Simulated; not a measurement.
According to PBEsol in a plane-wave PAW code, Fe in the bcc (W type) structure (Im-3m) relaxes to a = 2.786 Å.

Electronic character: metallic (no gap). The magnetic state found is ferromagnetic.

An equation-of-state fit gives a bulk modulus of 224 GPa. The relaxed-ion elastic constants in GPa are C11 = 325, C12 = 176, C44 = 137. The elastic constants imply a Debye temperature near 531 K.

Measured, for comparison: a (Å) 2.853 [static lattice; 0 K; as given in Daniel Mejia-Rodriguez, S. B. Trickey, Physical review. B. (2018), arXiv:1807.09216] against 2.786; B₀ (GPa) 174 [static lattice; 0 K; as given in H. Levämäki, M. P. J. Punkkinen, K. Kokko et al., Physical Review B (2014), arXiv:1402.3671] against 224; C11 (GPa) 243 [0 K or low temperature; 4 K; as given in Xianwei Sha, R. E. Cohen, Physical Review B (2006), arXiv:cond-mat/0612308] against 325. The calculation is for a static lattice.

The cell was relaxed with PBEsol under the symmetry of its start. The final state is ferromagnetic, chosen from 3 collinear starts compared on coarse meshes (ties went to the first, and starts can fall back to one state), not a proven ground state. Textbook magnetic order: ferromagnetic. As this level gives no gap, shear constants depend on the k-mesh and smearing (Fermi–Dirac, 0.1 eV here). On the denser mesh and wider smearing of the elastic run this cell carries a stress of 0.4 GPa.

Potentials: the later of the program's two PAW sets.
